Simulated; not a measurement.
Results of r²SCAN (PAW) for rock-salt EuO.

Numerical settings: plane-wave cutoff 560 eV, 12×12×12 k mesh, Fermi–Dirac smearing 0.01 eV, spin-polarised with parallel moments, scalar-relativistic PAW data made under PBE.

Computed at the level's own relaxed cell.

Task: What does this level give for the bulk modulus, magnetic moment (largest site, within a sphere), volume per atom and equilibrium lattice constant a?

Result: 
- bulk modulus: 104 GPa
- magnetic moment (largest site, within a sphere): 6.65 μB
- volume per atom: 16.07 Å³/atom
- equilibrium lattice constant a: 5.047 Å

Measured, for comparison: bulk modulus 118 GPa (room temperature, not corrected to a static lattice, our sources range from 92.0 to 118; as tabulated in arXiv:1003.2039); equilibrium volume per atom 16.85 Å³/atom, lattice constant a 5.127 Å (10 K, zero-point motion not removed; as tabulated in Steeneken (2012), arXiv:1203.6771). Computed (rounded) less measured: bulk modulus not scored (sources differ), equilibrium volume per atom -4.6 %, lattice constant a -1.6 %.

Note: the gap of the solid is closed in this run; the 4f shell is treated without U or exact exchange, so its levels and filling can be wrong; this level leaves the solid without a gap, although one is measured.

Moments are spin moments.

Spin–orbit coupling is not included; it can open a gap where bands touch, and shift volumes and moduli.

Static lattice: no zero-point or thermal effects.

Cost on a shared machine: very roughly 4 core-minutes.

The program is a first-principles code.
